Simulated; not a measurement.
**LiH2− (singlet): correlated methods under varied settings at angle H2–Li1–H3 = 158.8°**

Aim: run LiH2− (singlet) at one geometry under a spread of methods and options, and see what each costs and gives.

The runs use an electronic-structure code, Gaussian basis; the settings change from run to run.

19 further runs of the same task are left out: 7 for a known fault of the program, 8 that didn't finish, 4 set aside as unsound or not needed. Runs told in other sessions of the task aren't counted.

## (1) The system

The geometry derives from a PBE0/def2-TZVPD stationary point (not a proven minimum). One angle is set to the value named; bond lengths are kept.

3 atoms, charge -1, spin multiplicity 1.

Atoms are counted from 1 here; the program's logs count them from 0.

Bond lengths: Li1–H2 1.733 Å, Li1–H3 1.733 Å. Angles: H2–Li1–H3 158.8°.

## (2) BCCD on RHF/6-31G*

in.yaml

```yaml
crystal:
  periodic: [false, false, false]
  atoms:
    - {symbol: Li, position_ang: [-0.071736, 0.000000, 0.000000]}
    - {symbol: H, position_ang: [0.247000, 0.000000, -1.703152]}
    - {symbol: H, position_ang: [0.247000, 0.000000, 1.703152]}
basis:
  gaussian: {orbitals: "6-31G*"}
total_charge: -1
magnetization: {spin_polarized: false}
correlation: {method: bccd, electrons: valence}
```

The run is started by

```console
$ dft run in.yaml --threads 1 --pin off --events-out ev --progress --plain --max-ram 2393MiB
```

Log:

```text
Functional definition: HF
  name "HF"
  cite "Fock, Z. Phys. 61, 126 (1930) doi:10.1007/BF01340294"
  parent pbe
  exchange = exact_x
  correlation = 0
205 factors; integrals over basis functions are off by at most 2.6e-4 eV
mean field evaluation 1: about -232.4075 eV, gradient 3.9e0 eV
mean field evaluation 2: about -232.4367 eV, gradient 4.0e0 eV
mean field evaluation 4: about -232.5724 eV, gradient 1.2e-1 eV
mean field evaluation 8: about -232.5725 eV, gradient 1.1e-6 eV
mean field -232.57246937 eV, -8.5468806062 hartree, gradient 2.4e-6 eV, S^2 0.000000; 0 other end points of the search recorded, 0 dependent functions left out
reference -232.57246937 eV, -8.5468806062 hartree; 3, 3 occupied and 16, 16 virtual orbitals, 205 factors
second order -0.81095649 eV of doubles, -0.00000000 eV of singles
cycle   1  -1.03130975 eV  change   -2.2e-1 eV  update   4.8e-2
cycle   2  -1.16095920 eV  change   -1.3e-1 eV  update   2.4e-2
cycle   3  -1.16362696 eV  change   -2.7e-3 eV  update   6.2e-3
cycle   4  -1.16286081 eV  change    7.7e-4 eV  update   1.5e-3
cycle   5  -1.16263600 eV  change    2.2e-4 eV  update   6.3e-4
cycle   6  -1.16258096 eV  change    5.5e-5 eV  update   2.0e-4
cycle   7  -1.16264037 eV  change   -5.9e-5 eV  update   6.5e-5
cycle   8  -1.16264757 eV  change   -7.2e-6 eV  update   1.8e-5
cycle   9  -1.16264142 eV  change    6.1e-6 eV  update   4.5e-6
Total energy: -233.73511080 eV, -8.5896068905 hartree
```

It took 0.18 s on 1 thread of Intel Xeon at 2.60GHz, shared host.

From the report: correlation -1.1626 eV; largest double amplitude 0.05.

## (3) CCSDT on UHF/def2-SVPD

in.yaml: that of step 2 with these lines changed.

```diff
@@ -7,5 +7,5 @@
 basis:
-  gaussian: {orbitals: "6-31G*"}
+  gaussian: {orbitals: def2-SVPD}
 total_charge: -1
-magnetization: {spin_polarized: false}
-correlation: {method: bccd, electrons: valence}
+magnetization: {spin_polarized: true, initial_magnetization: 0}
+correlation: {method: ccsdt, electrons: outside_noble_gas}
```

Launched as before.

Log, shortened:

```text
Functional definition: HF
  name "HF"
  cite "Fock, Z. Phys. 61, 126 (1930) doi:10.1007/BF01340294"
  parent pbe
[...]
515 factors; integrals over basis functions are off by at most 2.0e-7 eV
[...]
mean field -232.60534573 eV, -8.5480887899 hartree, gradient 1.9e-6 eV, S^2 0.000000; 0 other end points of the search recorded, 0 dependent functions left out
1 core orbitals not correlated: weight in the atoms' cores, before any rotation towards them, 1.000 or more for the frozen orbitals, at most 0.000 for the correlated occupied ones
reference -232.60534573 eV, -8.5480887899 hartree; 2, 2 occupied and 25, 25 virtual orbitals, 515 factors
second order -1.30732987 eV of doubles, -0.00000000 eV of singles
cycle   1  -1.63910875 eV  change   -3.3e-1 eV  update   5.3e-2
[...]
cycle  13  -1.80617368 eV  change   6.0e-10 eV  update   1.6e-7
Total energy: -234.41151941 eV, -8.6144644484 hartree
```

It took 0.96 s on 1 thread of Intel Xeon at 2.60GHz, shared host.

From the report: ⟨S²⟩ of the determinant 0.000 (pure singlet: 0.00); correlation -1.8062 eV; T1 0.013; largest double amplitude 0.03.

## (4) CCSD/STO-3G

in.yaml

```yaml
crystal:
  periodic: [false, false, false]
  atoms:
    - {symbol: Li, position_ang: [-0.071736, 0.000000, 0.000000]}
    - {symbol: H, position_ang: [0.247000, 0.000000, -1.703152]}
    - {symbol: H, position_ang: [0.247000, 0.000000, 1.703152]}
basis:
  gaussian: {orbitals: STO-3G}
total_charge: -1
magnetization: {spin_polarized: false}
hamiltonian: {xc: {name: B3LYP}}
correlation: {method: ccsd, electrons: valence}
```

Launched as before.

Log, shortened:

```text
Functional definition: B3LYP
  name "B3LYP"
  cite "Stephens, Devlin, Chabalowski & Frisch, J. Phys. Chem. 98, 11623 (1994) doi:10.1021/j100096a001"
  cite "Becke, Phys. Rev. A 38, 3098 (1988) doi:10.1103/PhysRevA.38.3098"
  cite "Lee, Yang & Parr, Phys. Rev. B 37, 785 (1988) doi:10.1103/PhysRevB.37.785"
  cite "Vosko, Wilk & Nusair, Can. J. Phys. 58, 1200 (1980) doi:10.1139/p80-159"
[...]
80 factors; integrals over basis functions are off by at most 1.6e-3 eV
[...]
mean field -231.69874333 eV, -8.5147717665 hartree, gradient 5.8e-6 eV, S^2 0.000000; 0 other end points of the search recorded, 0 dependent functions left out
reference -227.36537032 eV, -8.3555232455 hartree; 3, 3 occupied and 4, 4 virtual orbitals, 80 factors
second order -0.72454871 eV of doubles, -0.01826777 eV of singles
cycle   1  -0.99927290 eV  change   -2.6e-1 eV  update   5.0e-2
[...]
cycle   9  -1.16054970 eV  change   -1.6e-6 eV  update   6.1e-7
Total energy: -228.52592002 eV, -8.3981726603 hartree
```

Run time: 0.24 s. Hardware: 1 thread of Intel Xeon at 2.60GHz, shared host.

From the report: correlation -1.1605 eV; T1 0.006; largest double amplitude 0.10. The orbitals are Kohn-Sham ones, so correlation energy and T1 don't compare with those on Hartree-Fock orbitals.

## (5) FCI/def2-SVP

in.yaml

```yaml
crystal:
  periodic: [false, false, false]
  atoms:
    - {symbol: Li, position_ang: [-0.071736, 0.000000, 0.000000]}
    - {symbol: H, position_ang: [0.247000, 0.000000, -1.703152]}
    - {symbol: H, position_ang: [0.247000, 0.000000, 1.703152]}
basis:
  gaussian: {orbitals: def2-SVP}
total_charge: -1
correlation: {method: fci, electrons: valence}
scf: {lower_state_search: off}
```

The command is unchanged.

Log:

```text
Functional definition: HF
  name "HF"
  cite "Fock, Z. Phys. 61, 126 (1930) doi:10.1007/BF01340294"
  parent pbe
  exchange = exact_x
  correlation = 0
these checks for a lower state are left out or cut short: stability, starts, cluster_reference, orbital_swaps, neighbouring_geometries, increment
352 factors; integrals over basis functions are off by at most 2.5e-7 eV
mean field evaluation 1: about -232.3077 eV, gradient 3.8e0 eV
mean field evaluation 2: about -232.3076 eV, gradient 3.8e0 eV
mean field evaluation 4: about -232.4145 eV, gradient 1.1e-1 eV
mean field evaluation 8: about -232.4147 eV, gradient 4.6e-7 eV
mean field -232.41465613 eV, -8.5410810765 hartree, gradient 5.9e-7 eV, S^2 0.000000; 0 other end points of the search recorded, 0 dependent functions left out
reference -232.41465613 eV, -8.5410810765 hartree; 3, 3 occupied and 16, 16 virtual orbitals, 352 factors
state -233.90366852 eV, -8.5958012724 hartree
Total energy: -233.90366852 eV, -8.5958012724 hartree
Checks for a lower state left out: stability, starts, cluster_reference, orbital_swaps, neighbouring_geometries, increment
```

It took 0.81 s on 1 thread of Intel Xeon at 2.60GHz, shared host.

From the report: 238,577 determinants, symmetry A1.

## (6) CCSDT on UHF/def2-SVP

in.yaml: that of step 5 with these lines changed.

```diff
@@ -9,3 +9,4 @@
 total_charge: -1
-correlation: {method: fci, electrons: valence}
-scf: {lower_state_search: off}
+magnetization: {spin_polarized: true, initial_magnetization: 0}
+correlation: {method: ccsdt, electrons: all}
+scf: {lower_state_search: full}
```

Same command.

Log, shortened:

```text
Functional definition: HF
  name "HF"
  cite "Fock, Z. Phys. 61, 126 (1930) doi:10.1007/BF01340294"
  parent pbe
[...]
352 factors; integrals over basis functions are off by at most 2.5e-7 eV
[...]
mean field -232.41465613 eV, -8.5410810765 hartree, gradient 3.8e-6 eV, S^2 0.000000; 0 other end points of the search recorded, 0 dependent functions left out
reference -232.41465613 eV, -8.5410810765 hartree; 3, 3 occupied and 16, 16 virtual orbitals, 352 factors
second order -1.11744956 eV of doubles, -0.00000000 eV of singles
cycle   1  -1.36157200 eV  change   -2.4e-1 eV  update   4.3e-2
[...]
cycle  11  -1.48873809 eV  change    1.9e-7 eV  update   6.3e-7
Total energy: -233.90339422 eV, -8.5957911921 hartree
```

Run time: 0.72 s. Hardware: 1 thread of Intel Xeon at 2.60GHz, shared host.

From the report: ⟨S²⟩ of the determinant 0.000 (pure singlet: 0.00); correlation -1.4887 eV; T1 0.012; largest double amplitude 0.04.

## (7) CCSDTQ on RHF/6-31G

in.yaml

```yaml
crystal:
  periodic: [false, false, false]
  atoms:
    - {symbol: Li, position_ang: [-0.071736, 0.000000, 0.000000]}
    - {symbol: H, position_ang: [0.247000, 0.000000, -1.703152]}
    - {symbol: H, position_ang: [0.247000, 0.000000, 1.703152]}
basis:
  gaussian: {orbitals: 6-31G}
total_charge: -1
magnetization: {spin_polarized: false}
correlation: {method: ccsdtq, electrons: outside_noble_gas}
scf: {lower_state_search: full}
output: {forces: true}
```

Launched as before.

Log, shortened:

```text
Functional definition: HF
  name "HF"
  cite "Fock, Z. Phys. 61, 126 (1930) doi:10.1007/BF01340294"
  parent pbe
[...]
276 factors; integrals over basis functions are off by at most 6.7e-8 eV
[...]
mean field -232.53256949 eV, -8.5454143124 hartree, gradient 5.2e-6 eV, S^2 0.000000; 0 other end points of the search recorded, 0 dependent functions left out
1 core orbitals not correlated: weight in the atoms' cores, before any rotation towards them, 1.000 or more for the frozen orbitals, at most 0.000 for the correlated occupied ones
reference -232.53256949 eV, -8.5454143124 hartree; 2, 2 occupied and 10, 10 virtual orbitals, 276 factors
second order -0.65147150 eV of doubles, -0.00000000 eV of singles
cycle   1  -0.84259208 eV  change   -1.9e-1 eV  update   4.8e-2
[...]
cycle  12  -0.98958286 eV  change   -2.2e-7 eV  update   4.6e-7
[...]
Total energy: -233.52215235 eV, -8.5817808119 hartree
Atom 0 at    -0.071736     0.000000     0.000000 Å, force     0.274246     0.000000     0.000000 eV/Å
Atom 1 at     0.247000     0.000000    -1.703152 Å, force    -0.137123    -0.000000    -0.329241 eV/Å
Atom 2 at     0.247000     0.000000     1.703152 Å, force    -0.137123     0.000000     0.329241 eV/Å
Dipole moment:    -0.233140    -0.000000    -0.000000 e Å
```

It took 0.54 s on 1 thread of Intel Xeon at 2.60GHz, shared host.

From the report: correlation -0.9896 eV; T1 0.023; largest double amplitude 0.06.

## (8) BCCD on RHF/pcseg-2

in.yaml

```yaml
crystal:
  periodic: [false, false, false]
  atoms:
    - {symbol: Li, position_ang: [-0.071736, 0.000000, 0.000000]}
    - {symbol: H, position_ang: [0.247000, 0.000000, -1.703152]}
    - {symbol: H, position_ang: [0.247000, 0.000000, 1.703152]}
basis:
  gaussian: {orbitals: pcseg-2}
total_charge: -1
magnetization: {spin_polarized: false}
correlation: {method: bccd, electrons: outside_noble_gas}
```

Launched as before.

Log, shortened:

```text
Functional definition: HF
  name "HF"
  cite "Fock, Z. Phys. 61, 126 (1930) doi:10.1007/BF01340294"
  parent pbe
[...]
301 factors; integrals over basis functions are off by at most 1.3e-3 eV
[...]
mean field -232.82995496 eV, -8.5563430269 hartree, gradient 5.8e-6 eV, S^2 0.000000; 0 other end points of the search recorded, 0 dependent functions left out
1 core orbitals not correlated: weight in the atoms' cores, before any rotation towards them, 1.000 or more for the frozen orbitals, at most 0.000 for the correlated occupied ones
reference -232.82995496 eV, -8.5563430269 hartree; 2, 2 occupied and 40, 40 virtual orbitals, 301 factors
second order -1.37588325 eV of doubles, -0.00000000 eV of singles
cycle   1  -1.66077115 eV  change   -2.8e-1 eV  update   4.9e-2
[...]
cycle   9  -1.80691442 eV  change    4.6e-6 eV  update   3.9e-6
Total energy: -234.63686938 eV, -8.6227459070 hartree
```

It took 0.33 s on 1 thread of Intel Xeon at 2.60GHz, shared host.

From the report: correlation -1.8069 eV; largest double amplitude 0.03.

## (9) MP2 on RHF/6-31++G**

in.yaml: that of step 8 with these lines changed.

```diff
@@ -7,5 +7,6 @@
 basis:
-  gaussian: {orbitals: pcseg-2}
+  gaussian: {orbitals: "6-31++G**"}
 total_charge: -1
 magnetization: {spin_polarized: false}
-correlation: {method: bccd, electrons: outside_noble_gas}
+correlation: {method: mp2, electrons: all}
+output: {forces: true}
```

The command is unchanged.

Log, shortened:

```text
Functional definition: HF
  name "HF"
  cite "Fock, Z. Phys. 61, 126 (1930) doi:10.1007/BF01340294"
  parent pbe
[...]
293 factors; integrals over basis functions are off by at most 8.9e-4 eV
[...]
mean field -232.74383718 eV, -8.5531782568 hartree, gradient 1.8e-6 eV, S^2 0.000000; 0 other end points of the search recorded, 0 dependent functions left out
reference -232.74383718 eV, -8.5531782568 hartree; 3, 3 occupied and 28, 28 virtual orbitals, 293 factors
second order -1.10764087 eV of doubles, -0.00000000 eV of singles
[...]
Total energy: -233.85147805 eV, -8.5938833081 hartree
Atom 0 at    -0.071736     0.000000     0.000000 Å, force     0.335703     0.000000     0.000000 eV/Å
Atom 1 at     0.247000     0.000000    -1.703152 Å, force    -0.167852     0.000000    -0.161105 eV/Å
Atom 2 at     0.247000     0.000000     1.703152 Å, force    -0.167852    -0.000000     0.161105 eV/Å
Dipole moment:    -0.357114     0.000000     0.000000 e Å
```

Run time: 0.15 s. Hardware: 1 thread of Intel Xeon at 2.60GHz, shared host.

## (10) MRCISD+Q(2,7)/def2-SVPD

in.yaml

```yaml
crystal:
  periodic: [false, false, false]
  atoms:
    - {symbol: Li, position_ang: [-0.071736, 0.000000, 0.000000]}
    - {symbol: H, position_ang: [0.247000, 0.000000, -1.703152]}
    - {symbol: H, position_ang: [0.247000, 0.000000, 1.703152]}
basis:
  gaussian: {orbitals: def2-SVPD}
total_charge: -1
correlation: {method: fic_mrcisd_q, electrons: outside_noble_gas, active_space: {window: {electrons: 2, orbitals: 7}}}
```

Launched as before.

Log, shortened:

```text
Functional definition: HF
  name "HF"
  cite "Fock, Z. Phys. 61, 126 (1930) doi:10.1007/BF01340294"
  parent pbe
[...]
325 factors; integrals over basis functions are off by at most 5.8e-4 eV
[...]
mean field -232.60533652 eV, -8.5480884515 hartree, gradient 1.2e-6 eV, S^2 0.000000; 0 other end points of the search recorded, 0 dependent functions left out
reference -232.60533652 eV, -8.5480884515 hartree; 3, 3 occupied and 25, 25 virtual orbitals, 325 factors
state -233.47016107 eV, -8.5798701675 hartree
contracted CI cycle   1: correlation 0.00000000 eV, 0.0000000000 hartree, residual 6.41e0 eV
contracted CI cycle   2: correlation -0.89657208 eV, -0.0329484161 hartree, residual 1.38e0 eV
contracted CI cycle   3: correlation -0.93090392 eV, -0.0342100882 hartree, residual 3.20e-1 eV
contracted CI cycle   4: correlation -0.93432440 eV, -0.0343357884 hartree, residual 1.97e-1 eV
contracted CI cycle   5: correlation -0.93535864 eV, -0.0343737960 hartree, residual 8.36e-2 eV
contracted CI cycle   6: correlation -0.93555641 eV, -0.0343810640 hartree, residual 4.48e-2 eV
contracted CI cycle   7: correlation -0.93560816 eV, -0.0343829655 hartree, residual 2.05e-2 eV
contracted CI cycle   8: correlation -0.93561915 eV, -0.0343833694 hartree, residual 1.04e-2 eV
contracted CI cycle   9: correlation -0.93562234 eV, -0.0343834869 hartree, residual 5.57e-3 eV
contracted CI cycle  10: correlation -0.93562308 eV, -0.0343835142 hartree, residual 2.38e-3 eV
contracted CI cycle  11: correlation -0.93562321 eV, -0.0343835188 hartree, residual 9.37e-4 eV
state -233.47016107 eV, -8.5798701675 hartree; corrected -234.43716037 eV, -8.6154067365 hartree
Total energy: -234.43716037 eV, -8.6154067365 hartree
```

Wall time 1.8 s (1 thread of Intel Xeon at 2.60GHz, shared host).

From the report: 29 determinants; active occupations 1.94, 0.03, 0.01, 0.01, 0.01, 0.00, 0.00.

## (11) All runs side by side

```tsv
level	correlated	functions	energy (eV)	time
BCCD on RHF/6-31G*	valence	19	-233.7351	0.18 s
CCSDT on UHF/def2-SVPD	outside noble gas	28	-234.4115	0.96 s
CCSD/STO-3G (on B3LYP orbitals)	valence	7	-228.5259	0.24 s
FCI/def2-SVP	valence	19	-233.9037	0.81 s
CCSDT on UHF/def2-SVP	all	19	-233.9034	0.72 s
CCSDTQ on RHF/6-31G	outside noble gas	13	-233.5222	0.54 s
BCCD on RHF/pcseg-2	outside noble gas	43	-234.6369	0.33 s
MP2 on RHF/6-31++G**	all	31	-233.8515	0.15 s
MRCISD+Q(2,7)/def2-SVPD	outside noble gas	28	-234.4372	1.8 s
```

## (12) Summary of results

```
quantity                           value
    runs                               9
quickest    MP2 on RHF/6-31++G**, 0.15 s
 slowest  MRCISD+Q(2,7)/def2-SVPD, 1.8 s
```

Total energies in different bases, with other cores or another treatment of relativity can't be set against each other. MRCISD+Q(2,7)/def2-SVPD took 12 times as long as MP2 on RHF/6-31++G**; the jobs differ in more than the method.
